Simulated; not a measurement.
Results of r²SCAN (plane waves, PAW) for rock-salt LiBr.

Settings: plane-wave cutoff 560 eV, 10×10×10 k mesh, Fermi–Dirac smearing 0.01 eV, scalar-relativistic PAW data made under PBE.

Equation-of-state points:

| V (Å³/atom) | E − E_lowest (meV/atom) |
|---|---|
| 19.336 | 7.21 |
| 19.748 | 3.09 |
| 20.159 | 0.74 |
| 20.570 | 0.00 |
| 20.982 | 0.69 |
| 21.393 | 2.66 |
| 21.805 | 5.79 |

Q: Fit the third-order Birch–Murnaghan equation and give B0 and B′.

A: V0 = 20.571 Å³/atom, B0 = 27.9 GPa, B′ = 4.4 (fit to the energies at full precision).

Measured, for comparison: bulk modulus 26.3 GPa (4 K, no zero-point or thermal correction; as tabulated in Doll and Stoll (1998), arXiv:cond-mat/9801031); equilibrium volume per atom 20.34 Å³/atom (low temperature, no zero-point or thermal correction; as tabulated in Doll and Stoll (1998), arXiv:cond-mat/9801031). Computed less measured: bulk modulus +6 %, equilibrium volume per atom +1.1 %.

It cost around 27 core-seconds (rough) of CPU time.
